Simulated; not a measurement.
KTaO3 (cubic perovskite): measured values beside static-lattice DFT from the program (plane waves, PAW), each functional on its own relaxed cell.

Basis and source of the measured values:
- B₀: temperature not stated; as given in S. Tinte, M. G. Stachiotti, C. O. Rodriguez et al., Physical review. B, Condensed matter (1998), arXiv:cond-mat/9809379
- gap: indirect; temperature not stated; as given in Burak Himmetoglu, Anderson Janotti, Journal of Physics Condensed Matter (2016), arXiv:1601.06205
- ε∞: room temperature; 300 K; as given in Yoshimasa Fujii, Tunetaro Sakudo, Journal of the Physical Society of Japan (1976), doi:10.1143/jpsj.41.888
- C11, C12, C44: temperature not stated; as given in arXiv:2111.11352

| quantity | measured | HSE06 | LDA | PBE | r²SCAN |
|---|---|---|---|---|---|
| B₀ (GPa) | 220 | 213 | 219 | 189 | 210 |
| gap (eV) | 3.64 | 3.60 | 2.14 | 2.17 | 2.64 |
| ε∞ | 4.59 | – | 5.43 | – | 4.89 |
| C11 (GPa) | 431 | – | 492 | – | 463 |
| C12 (GPa) | 103 | – | 82.5 | – | 83.4 |
| C44 (GPa) | 109 | – | 101 | – | 108 |
| gap with spin–orbit coupling (eV) | 3.64 | 3.45 | – | 2.03 | 2.49 |

Where the basis is not the static lattice, differences also hold thermal and zero-point effects, which the calculations leave out.

All cells were relaxed under the symmetry of their starts (and spin orders); stability against distortions was not tested throughout. Named crystals with no word on spin ran without spin polarisation. Spin–orbit coupling is left out wherever it is not named.

Potentials: the earlier of the program's two PAW sets. The files were generated under PBE; for other functionals the program regenerates the frozen cores, and for LDA and PBEsol the local potential too.

The program is a plane-wave DFT code.
